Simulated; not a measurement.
# C2 (singlet): the correlation ladder at distance C1–C2 = 3.405 Å, 6-31G, part 2 of 3

Gaussian basis; 6-31G, core rule «outside noble gas», up to 2 orbitals frozen. Earlier steps stand in the parts before.

### Step 10. CASSCF and MRCISD+Q, 2 electrons in 2 orbitals

Input file in.yaml:

```yaml
crystal:
  periodic: [false, false, false]
  atoms:
    - {symbol: C, position_ang: [0.000000, 0.000000, 0.000000]}
    - {symbol: C, position_ang: [0.000000, 0.000000, 3.405000]}
basis:
  gaussian: {orbitals: 6-31G}
correlation: {method: fic_mrcisd_q, electrons: outside_noble_gas, active_space: {window: {electrons: 2, orbitals: 2}}}
```

Run with:

```
> dft run in.yaml --threads 1 --pin off --events-out ev --progress --plain --max-ram 2393MiB
```

Output:

```text
Functional definition: HF
  name "HF"
  cite "Fock, Z. Phys. 61, 126 (1930) doi:10.1007/BF01340294"
  parent pbe
  exchange = exact_x
  correlation = 0
254 factors; integrals over basis functions are off by at most 2.0e-4 eV
mean field evaluation 1: about -2040.1858 eV, gradient 4.1e0 eV
mean field evaluation 2: about -2040.1850 eV, gradient 4.1e0 eV
mean field evaluation 4: about -2040.2806 eV, gradient 3.2e-1 eV
mean field evaluation 8: about -2040.2811 eV, gradient 5.5e-3 eV
mean field evaluation 16: about -2040.2811 eV, gradient 5.0e-8 eV
mean field evaluation 32: about -2040.2811 eV, gradient 3.1e-5 eV
mean field evaluation 64: about -2040.2811 eV, gradient 2.9e-6 eV
mean field evaluation 96: about -2045.7385 eV, gradient 2.1e-1 eV
mean field evaluation 128: about -2045.4680 eV, gradient 2.9e-1 eV
mean field evaluation 160: about -2045.7342 eV, gradient 5.5e-3 eV
mean field evaluation 192: about -2045.7595 eV, gradient 4.3e-2 eV
mean field evaluation 224: about -2045.7548 eV, gradient 1.6e0 eV
mean field evaluation 256: about -2045.7342 eV, gradient 2.2e-4 eV
mean field evaluation 288: about -2040.2756 eV, gradient 1.0e0 eV
mean field -2045.76211858 eV, -75.1803711906 hartree, gradient 1.1e-6 eV, S^2 0.000000; 23 other end points of the search recorded, 0 dependent functions left out; unrestricted orbitals would lower it
reference -2045.60679598 eV, -75.1746631902 hartree; 6, 6 occupied and 12, 12 virtual orbitals, 254 factors
state -2046.55593886 eV, -75.2095435477 hartree
contracted CI cycle   1: correlation 0.00000000 eV, 0.0000000000 hartree, residual 1.01e1 eV
contracted CI cycle   2: correlation -2.47825969 eV, -0.0910743639 hartree, residual 2.05e0 eV
contracted CI cycle   3: correlation -2.58146642 eV, -0.0948671412 hartree, residual 4.81e-1 eV
contracted CI cycle   4: correlation -2.58843487 eV, -0.0951232270 hartree, residual 2.73e-1 eV
contracted CI cycle   5: correlation -2.59425395 eV, -0.0953370742 hartree, residual 3.58e-1 eV
contracted CI cycle   6: correlation -2.60092490 eV, -0.0955822272 hartree, residual 2.70e-1 eV
contracted CI cycle   7: correlation -2.60340838 eV, -0.0956734934 hartree, residual 1.75e-1 eV
contracted CI cycle   8: correlation -2.60686687 eV, -0.0958005906 hartree, residual 4.02e-1 eV
contracted CI cycle   9: correlation -2.59002996 eV, -0.0951818454 hartree, residual 6.79e-1 eV
contracted CI cycle  10: correlation -2.59659832 eV, -0.0954232284 hartree, residual 1.37e-1 eV
contracted CI cycle  11: correlation -2.59705670 eV, -0.0954400732 hartree, residual 5.47e-2 eV
contracted CI cycle  12: correlation -2.59715391 eV, -0.0954436458 hartree, residual 2.46e-2 eV
contracted CI cycle  13: correlation -2.59718828 eV, -0.0954449087 hartree, residual 2.31e-2 eV
contracted CI cycle  14: correlation -2.59722110 eV, -0.0954461148 hartree, residual 2.22e-2 eV
contracted CI cycle  15: correlation -2.59724055 eV, -0.0954468297 hartree, residual 1.44e-2 eV
contracted CI cycle  16: correlation -2.59724558 eV, -0.0954470146 hartree, residual 5.97e-3 eV
contracted CI cycle  17: correlation -2.59724663 eV, -0.0954470531 hartree, residual 3.72e-3 eV
contracted CI cycle  18: correlation -2.59724715 eV, -0.0954470722 hartree, residual 2.89e-3 eV
contracted CI cycle  19: correlation -2.59724755 eV, -0.0954470871 hartree, residual 2.35e-3 eV
contracted CI cycle  20: correlation -2.59724815 eV, -0.0954471091 hartree, residual 5.19e-3 eV
contracted CI cycle  21: correlation -2.59724540 eV, -0.0954470080 hartree, residual 9.07e-3 eV
contracted CI cycle  22: correlation -2.59724652 eV, -0.0954470492 hartree, residual 2.02e-3 eV
contracted CI cycle  23: correlation -2.59724663 eV, -0.0954470532 hartree, residual 8.72e-4 eV
contracted CI cycle  24: correlation -2.59724665 eV, -0.0954470539 hartree, residual 3.36e-4 eV
contracted CI cycle   1: correlation 0.00000000 eV, 0.0000000000 hartree, residual 1.01e1 eV
contracted CI cycle   2: correlation -2.47825969 eV, -0.0910743639 hartree, residual 2.05e0 eV
contracted CI cycle   3: correlation -2.58146642 eV, -0.0948671412 hartree, residual 4.81e-1 eV
contracted CI cycle   4: correlation -2.58843487 eV, -0.0951232270 hartree, residual 2.73e-1 eV
contracted CI cycle   5: correlation -2.59425395 eV, -0.0953370742 hartree, residual 3.58e-1 eV
contracted CI cycle   6: correlation -2.60092490 eV, -0.0955822272 hartree, residual 2.70e-1 eV
contracted CI cycle   7: correlation -2.60340838 eV, -0.0956734934 hartree, residual 1.75e-1 eV
contracted CI cycle   8: correlation -2.60686687 eV, -0.0958005906 hartree, residual 4.02e-1 eV
contracted CI cycle   9: correlation -2.59002996 eV, -0.0951818454 hartree, residual 6.79e-1 eV
contracted CI cycle  10: correlation -2.59659832 eV, -0.0954232284 hartree, residual 1.37e-1 eV
contracted CI cycle  11: correlation -2.59705670 eV, -0.0954400732 hartree, residual 5.47e-2 eV
contracted CI cycle  12: correlation -2.59715391 eV, -0.0954436458 hartree, residual 2.46e-2 eV
contracted CI cycle  13: correlation -2.59718828 eV, -0.0954449087 hartree, residual 2.31e-2 eV
contracted CI cycle  14: correlation -2.59722110 eV, -0.0954461148 hartree, residual 2.22e-2 eV
contracted CI cycle  15: correlation -2.59724055 eV, -0.0954468297 hartree, residual 1.44e-2 eV
contracted CI cycle  16: correlation -2.59724558 eV, -0.0954470146 hartree, residual 5.97e-3 eV
contracted CI cycle  17: correlation -2.59724663 eV, -0.0954470531 hartree, residual 3.72e-3 eV
contracted CI cycle  18: correlation -2.59724715 eV, -0.0954470722 hartree, residual 2.89e-3 eV
contracted CI cycle  19: correlation -2.59724755 eV, -0.0954470871 hartree, residual 2.35e-3 eV
contracted CI cycle  20: correlation -2.59724815 eV, -0.0954471091 hartree, residual 5.19e-3 eV
contracted CI cycle  21: correlation -2.59724540 eV, -0.0954470080 hartree, residual 9.07e-3 eV
contracted CI cycle  22: correlation -2.59724652 eV, -0.0954470492 hartree, residual 2.02e-3 eV
contracted CI cycle  23: correlation -2.59724663 eV, -0.0954470532 hartree, residual 8.72e-4 eV
contracted CI cycle  24: correlation -2.59724665 eV, -0.0954470539 hartree, residual 3.36e-4 eV
state -2046.55593886 eV, -75.2095435477 hartree; corrected -2049.40345229 eV, -75.3141877360 hartree
state -2046.27638623 eV, -75.1992701780 hartree
contracted CI cycle   1: correlation 0.00000000 eV, 0.0000000000 hartree, residual 1.00e1 eV
contracted CI cycle   2: correlation -2.44737191 eV, -0.0899392588 hartree, residual 2.22e0 eV
contracted CI cycle   3: correlation -2.58449075 eV, -0.0949782830 hartree, residual 7.31e-1 eV
contracted CI cycle   4: correlation -2.60256254 eV, -0.0956424094 hartree, residual 5.02e-1 eV
contracted CI cycle   5: correlation -2.61687175 eV, -0.0961682629 hartree, residual 5.11e-1 eV
contracted CI cycle   6: correlation -2.63027324 eV, -0.0966607587 hartree, residual 4.90e-1 eV
contracted CI cycle   7: correlation -2.64149119 eV, -0.0970730108 hartree, residual 3.93e-1 eV
contracted CI cycle   8: correlation -2.65161957 eV, -0.0974452220 hartree, residual 5.60e-1 eV
contracted CI cycle   9: correlation -2.58404208 eV, -0.0949617950 hartree, residual 2.17e0 eV
contracted CI cycle  10: correlation -2.62698331 eV, -0.0965398559 hartree, residual 2.79e-1 eV
contracted CI cycle  11: correlation -2.62866534 eV, -0.0966016693 hartree, residual 1.19e-1 eV
contracted CI cycle  12: correlation -2.62915840 eV, -0.0966197892 hartree, residual 9.14e-2 eV
contracted CI cycle  13: correlation -2.62977379 eV, -0.0966424041 hartree, residual 1.24e-1 eV
contracted CI cycle  14: correlation -2.63031303 eV, -0.0966622210 hartree, residual 6.19e-2 eV
contracted CI cycle  15: correlation -2.63040656 eV, -0.0966656580 hartree, residual 3.08e-2 eV
contracted CI cycle  16: correlation -2.63048229 eV, -0.0966684413 hartree, residual 4.49e-2 eV
contracted CI cycle  17: correlation -2.63101031 eV, -0.0966878454 hartree, residual 2.02e-1 eV
contracted CI cycle  18: correlation -2.63001438 eV, -0.0966512458 hartree, residual 9.25e-2 eV
contracted CI cycle  19: correlation -2.63022762 eV, -0.0966590822 hartree, residual 5.01e-2 eV
contracted CI cycle  20: correlation -2.63032801 eV, -0.0966627713 hartree, residual 4.00e-2 eV
contracted CI cycle  21: correlation -2.63039565 eV, -0.0966652573 hartree, residual 2.70e-2 eV
contracted CI cycle  22: correlation -2.63041374 eV, -0.0966659219 hartree, residual 1.26e-2 eV
contracted CI cycle  23: correlation -2.63041913 eV, -0.0966661201 hartree, residual 7.89e-3 eV
contracted CI cycle  24: correlation -2.63042197 eV, -0.0966662246 hartree, residual 6.59e-3 eV
contracted CI cycle  25: correlation -2.63042387 eV, -0.0966662943 hartree, residual 4.91e-3 eV
contracted CI cycle  26: correlation -2.63042534 eV, -0.0966663484 hartree, residual 6.03e-3 eV
contracted CI cycle  27: correlation -2.63043091 eV, -0.0966665531 hartree, residual 1.96e-2 eV
contracted CI cycle  28: correlation -2.63041638 eV, -0.0966660189 hartree, residual 1.34e-2 eV
contracted CI cycle  29: correlation -2.63042073 eV, -0.0966661790 hartree, residual 5.94e-3 eV
contracted CI cycle  30: correlation -2.63042241 eV, -0.0966662406 hartree, residual 5.40e-3 eV
contracted CI cycle  31: correlation -2.63042350 eV, -0.0966662807 hartree, residual 3.92e-3 eV
contracted CI cycle  32: correlation -2.63042398 eV, -0.0966662982 hartree, residual 2.05e-3 eV
contracted CI cycle  33: correlation -2.63042411 eV, -0.0966663032 hartree, residual 9.39e-4 eV
contracted CI cycle  34: correlation -2.63042414 eV, -0.0966663041 hartree, residual 4.56e-4 eV
contracted CI cycle  35: correlation -2.63042415 eV, -0.0966663044 hartree, residual 4.15e-4 eV
contracted CI cycle  36: correlation -2.63042418 eV, -0.0966663055 hartree, residual 1.30e-3 eV
contracted CI cycle  37: correlation -2.63042408 eV, -0.0966663022 hartree, residual 1.29e-3 eV
contracted CI cycle  38: correlation -2.63042412 eV, -0.0966663033 hartree, residual 4.50e-4 eV
contracted CI cycle  39: correlation -2.63042412 eV, -0.0966663035 hartree, residual 3.44e-4 eV
contracted CI cycle  40: correlation -2.63042413 eV, -0.0966663037 hartree, residual 2.59e-4 eV
contracted CI cycle  41: correlation -2.63042413 eV, -0.0966663038 hartree, residual 2.08e-4 eV
contracted CI cycle  42: correlation -2.63042413 eV, -0.0966663039 hartree, residual 1.47e-4 eV
contracted CI cycle  43: correlation -2.63042413 eV, -0.0966663039 hartree, residual 9.02e-5 eV
state -2046.27638623 eV, -75.1992701780 hartree; corrected -2049.22098121 eV, -75.3074820475 hartree
state -2046.55593886 eV, -75.2095435477 hartree; corrected -2049.40345229 eV, -75.3141877360 hartree
state -2046.49790499 eV, -75.2074108422 hartree
contracted CI cycle   1: correlation 0.00000000 eV, 0.0000000000 hartree, residual 1.00e1 eV
contracted CI cycle   2: correlation -2.47523299 eV, -0.0909631345 hartree, residual 2.06e0 eV
contracted CI cycle   3: correlation -2.58053457 eV, -0.0948328961 hartree, residual 4.30e-1 eV
contracted CI cycle   4: correlation -2.58763159 eV, -0.0950937068 hartree, residual 2.74e-1 eV
contracted CI cycle   5: correlation -2.59476204 eV, -0.0953557460 hartree, residual 3.66e-1 eV
contracted CI cycle   6: correlation -2.59972478 eV, -0.0955381236 hartree, residual 2.23e-1 eV
contracted CI cycle   7: correlation -2.60137756 eV, -0.0955988620 hartree, residual 1.33e-1 eV
contracted CI cycle   8: correlation -2.60303501 eV, -0.0956597721 hartree, residual 2.34e-1 eV
contracted CI cycle   9: correlation -2.53209177 eV, -0.0930526561 hartree, residual 4.14e0 eV
contracted CI cycle  10: correlation -2.59665158 eV, -0.0954251857 hartree, residual 2.05e-1 eV
contracted CI cycle  11: correlation -2.59763260 eV, -0.0954612371 hartree, residual 8.43e-2 eV
contracted CI cycle  12: correlation -2.59786122 eV, -0.0954696391 hartree, residual 3.78e-2 eV
contracted CI cycle  13: correlation -2.59791774 eV, -0.0954717162 hartree, residual 2.91e-2 eV
contracted CI cycle  14: correlation -2.59798988 eV, -0.0954743672 hartree, residual 4.05e-2 eV
contracted CI cycle  15: correlation -2.59818566 eV, -0.0954815621 hartree, residual 8.21e-2 eV
contracted CI cycle  16: correlation -2.59929467 eV, -0.0955223173 hartree, residual 2.32e-1 eV
contracted CI cycle  17: correlation -2.59707884 eV, -0.0954408869 hartree, residual 1.75e-1 eV
contracted CI cycle  18: correlation -2.59776602 eV, -0.0954661404 hartree, residual 5.34e-2 eV
contracted CI cycle  19: correlation -2.59786684 eV, -0.0954698455 hartree, residual 2.72e-2 eV
contracted CI cycle  20: correlation -2.59789444 eV, -0.0954708599 hartree, residual 1.61e-2 eV
contracted CI cycle  21: correlation -2.59790586 eV, -0.0954712795 hartree, residual 1.11e-2 eV
contracted CI cycle  22: correlation -2.59791086 eV, -0.0954714633 hartree, residual 8.50e-3 eV
contracted CI cycle  23: correlation -2.59791604 eV, -0.0954716534 hartree, residual 8.95e-3 eV
contracted CI cycle  24: correlation -2.59792080 eV, -0.0954718286 hartree, residual 9.56e-3 eV
contracted CI cycle  25: correlation -2.59792841 eV, -0.0954721080 hartree, residual 1.46e-2 eV
contracted CI cycle  26: correlation -2.59767177 eV, -0.0954626768 hartree, residual 2.49e-1 eV
contracted CI cycle  27: correlation -2.59789835 eV, -0.0954710036 hartree, residual 1.59e-2 eV
contracted CI cycle  28: correlation -2.59790657 eV, -0.0954713055 hartree, residual 9.14e-3 eV
contracted CI cycle  29: correlation -2.59791046 eV, -0.0954714486 hartree, residual 6.70e-3 eV
contracted CI cycle  30: correlation -2.59791239 eV, -0.0954715196 hartree, residual 4.46e-3 eV
contracted CI cycle  31: correlation -2.59791315 eV, -0.0954715472 hartree, residual 2.66e-3 eV
contracted CI cycle  32: correlation -2.59791349 eV, -0.0954715599 hartree, residual 2.20e-3 eV
contracted CI cycle  33: correlation -2.59791379 eV, -0.0954715708 hartree, residual 2.29e-3 eV
contracted CI cycle  34: correlation -2.59791415 eV, -0.0954715839 hartree, residual 2.50e-3 eV
contracted CI cycle  35: correlation -2.59791453 eV, -0.0954715981 hartree, residual 2.69e-3 eV
contracted CI cycle  36: correlation -2.59791569 eV, -0.0954716407 hartree, residual 8.30e-3 eV
contracted CI cycle  37: correlation -2.59791319 eV, -0.0954715490 hartree, residual 4.55e-3 eV
contracted CI cycle  38: correlation -2.59791357 eV, -0.0954715629 hartree, residual 1.20e-3 eV
contracted CI cycle  39: correlation -2.59791361 eV, -0.0954715643 hartree, residual 4.48e-4 eV
contracted CI cycle  40: correlation -2.59791362 eV, -0.0954715645 hartree, residual 2.34e-4 eV
state -2046.49790499 eV, -75.2074108422 hartree; corrected -2049.34979476 eV, -75.3122158581 hartree
state -2046.55593886 eV, -75.2095435477 hartree; corrected -2049.40345229 eV, -75.3141877360 hartree
state -2046.27769667 eV, -75.1993183360 hartree
contracted CI cycle   1: correlation 0.00000000 eV, 0.0000000000 hartree, residual 1.00e1 eV
contracted CI cycle   2: correlation -2.44677180 eV, -0.0899172051 hartree, residual 2.21e0 eV
contracted CI cycle   3: correlation -2.58235634 eV, -0.0948998453 hartree, residual 7.15e-1 eV
contracted CI cycle   4: correlation -2.59960730 eV, -0.0955338063 hartree, residual 4.95e-1 eV
contracted CI cycle   5: correlation -2.61346229 eV, -0.0960429677 hartree, residual 5.09e-1 eV
contracted CI cycle   6: correlation -2.62648818 eV, -0.0965216603 hartree, residual 4.89e-1 eV
contracted CI cycle   7: correlation -2.63740510 eV, -0.0969228498 hartree, residual 4.00e-1 eV
contracted CI cycle   8: correlation -2.64811720 eV, -0.0973165122 hartree, residual 5.97e-1 eV
contracted CI cycle   9: correlation -2.58980389 eV, -0.0951735377 hartree, residual 1.82e0 eV
contracted CI cycle  10: correlation -2.62270713 eV, -0.0963827093 hartree, residual 3.00e-1 eV
contracted CI cycle  11: correlation -2.62448054 eV, -0.0964478808 hartree, residual 1.25e-1 eV
contracted CI cycle  12: correlation -2.62499982 eV, -0.0964669643 hartree, residual 9.15e-2 eV
contracted CI cycle  13: correlation -2.62564046 eV, -0.0964905070 hartree, residual 1.31e-1 eV
contracted CI cycle  14: correlation -2.62625571 eV, -0.0965131171 hartree, residual 6.88e-2 eV
contracted CI cycle  15: correlation -2.62635482 eV, -0.0965167595 hartree, residual 3.19e-2 eV
contracted CI cycle  16: correlation -2.62640426 eV, -0.0965185763 hartree, residual 3.25e-2 eV
contracted CI cycle  17: correlation -2.62655803 eV, -0.0965242272 hartree, residual 7.91e-2 eV
contracted CI cycle  18: correlation -2.62573352 eV, -0.0964939270 hartree, residual 1.78e-1 eV
contracted CI cycle  19: correlation -2.62620861 eV, -0.0965113863 hartree, residual 5.34e-2 eV
contracted CI cycle  20: correlation -2.62630538 eV, -0.0965149424 hartree, residual 3.73e-2 eV
contracted CI cycle  21: correlation -2.62635465 eV, -0.0965167532 hartree, residual 2.34e-2 eV
contracted CI cycle  22: correlation -2.62636903 eV, -0.0965172817 hartree, residual 1.15e-2 eV
contracted CI cycle  23: correlation -2.62637407 eV, -0.0965174668 hartree, residual 8.39e-3 eV
contracted CI cycle  24: correlation -2.62637661 eV, -0.0965175600 hartree, residual 6.47e-3 eV
contracted CI cycle  25: correlation -2.62637838 eV, -0.0965176253 hartree, residual 4.77e-3 eV
contracted CI cycle  26: correlation -2.62637957 eV, -0.0965176689 hartree, residual 4.70e-3 eV
contracted CI cycle  27: correlation -2.62638126 eV, -0.0965177310 hartree, residual 7.30e-3 eV
contracted CI cycle  28: correlation -2.62638771 eV, -0.0965179680 hartree, residual 1.98e-2 eV
contracted CI cycle  29: correlation -2.62637115 eV, -0.0965173596 hartree, residual 1.76e-2 eV
contracted CI cycle  30: correlation -2.62637717 eV, -0.0965175808 hartree, residual 7.07e-3 eV
contracted CI cycle  31: correlation -2.62637901 eV, -0.0965176485 hartree, residual 4.86e-3 eV
contracted CI cycle  32: correlation -2.62637976 eV, -0.0965176759 hartree, residual 2.59e-3 eV
contracted CI cycle  33: correlation -2.62637996 eV, -0.0965176831 hartree, residual 1.26e-3 eV
contracted CI cycle  34: correlation -2.62638000 eV, -0.0965176848 hartree, residual 6.72e-4 eV
contracted CI cycle  35: correlation -2.62638001 eV, -0.0965176853 hartree, residual 3.82e-4 eV
state -2046.27769667 eV, -75.1993183360 hartree; corrected -2049.21121125 eV, -75.3071230080 hartree
state -2046.55593886 eV, -75.2095435477 hartree; corrected -2049.40345229 eV, -75.3141877360 hartree
state -2045.73458179 eV, -75.1793592319 hartree
contracted CI cycle   1: correlation 0.00000000 eV, 0.0000000000 hartree, residual 1.18e1 eV
contracted CI cycle   2: correlation -4.93276641 eV, -0.1812758221 hartree, residual 4.28e0 eV
contracted CI cycle   3: correlation -5.60517040 eV, -0.2059862129 hartree, residual 1.64e0 eV
contracted CI cycle   4: correlation -5.69189302 eV, -0.2091732104 hartree, residual 6.64e-1 eV
contracted CI cycle   5: correlation -5.70335174 eV, -0.2095943106 hartree, residual 2.67e-1 eV
contracted CI cycle   6: correlation -5.70576180 eV, -0.2096828786 hartree, residual 1.29e-1 eV
contracted CI cycle   7: correlation -5.70621826 eV, -0.2096996531 hartree, residual 5.11e-2 eV
contracted CI cycle   8: correlation -5.70628843 eV, -0.2097022318 hartree, residual 1.60e-2 eV
contracted CI cycle   9: correlation -5.70629537 eV, -0.2097024868 hartree, residual 6.40e-3 eV
contracted CI cycle  10: correlation -5.70629626 eV, -0.2097025196 hartree, residual 2.36e-3 eV
contracted CI cycle  11: correlation -5.70629642 eV, -0.2097025256 hartree, residual 9.80e-4 eV
contracted CI cycle  12: correlation -5.70629646 eV, -0.2097025271 hartree, residual 5.04e-4 eV
contracted CI cycle  13: correlation -5.70629647 eV, -0.2097025273 hartree, residual 2.14e-4 eV
contracted CI cycle  14: correlation -5.70629647 eV, -0.2097025274 hartree, residual 8.85e-5 eV
state -2045.73458179 eV, -75.1793592319 hartree; corrected -2055.31182456 eV, -75.5313164120 hartree
state -2045.73458179 eV, -75.1793592319 hartree; corrected -2055.31182456 eV, -75.5313164120 hartree
the orbitals are reached from a further start. From the first start the search ends at -2046.49790499 eV, -75.2074108422 hartree
WARN: the results are in doubt because another end's mean lies 0.821 eV lower, and its corrected mean 5.908 eV higher
Total energy: -2055.31182456 eV, -75.5313164120 hartree
In doubt: another end's mean lies 0.821 eV lower, and its corrected mean 5.908 eV higher
```

Run time: 2.3 s. Hardware: 1 thread of Arm Neoverse V1, shared host.

From the report: 4 determinants; active occupations 1.00, 1.00. The program marks this result as in doubt; its last lines say why.

### Step 11. CASSCF and NEVPT2, 2 electrons in 2 orbitals

Input file in.yaml:

```yaml
crystal:
  periodic: [false, false, false]
  atoms:
    - {symbol: C, position_ang: [0.000000, 0.000000, 0.000000]}
    - {symbol: C, position_ang: [0.000000, 0.000000, 3.405000]}
basis:
  gaussian: {orbitals: 6-31G}
correlation: {method: sc_nevpt2, electrons: outside_noble_gas, active_space: {window: {electrons: 2, orbitals: 2}}}
```

Same command.

Output (excerpt; [...] marks lines left out):

```text
Functional definition: HF
  name "HF"
  cite "Fock, Z. Phys. 61, 126 (1930) doi:10.1007/BF01340294"
  parent pbe
[...]
254 factors; integrals over basis functions are off by at most 2.0e-4 eV
[...]
mean field -2045.76211858 eV, -75.1803711906 hartree, gradient 1.1e-6 eV, S^2 0.000000; 23 other end points of the search recorded, 0 dependent functions left out; unrestricted orbitals would lower it
[...]
state -2045.73458179 eV, -75.1793592319 hartree; corrected -2049.95117335 eV, -75.3343161137 hartree
state -2045.73458179 eV, -75.1793592319 hartree; corrected -2049.95117335 eV, -75.3343161137 hartree
the orbitals are reached from a further start. From the first start the search ends at -2046.49790499 eV, -75.2074108422 hartree
WARN: the results are in doubt because another end's mean lies 0.821 eV lower, and its corrected mean 1.692 eV higher
Total energy: -2049.95117335 eV, -75.3343161137 hartree
In doubt: another end's mean lies 0.821 eV lower, and its corrected mean 1.692 eV higher
```

Run time: 1.4 s. Hardware: 1 thread of Arm Neoverse V1, shared host.

From the report: 4 determinants; active occupations 1.00, 1.00. The program marks this result as in doubt; its last lines say why.

[end of part 2 of 3]
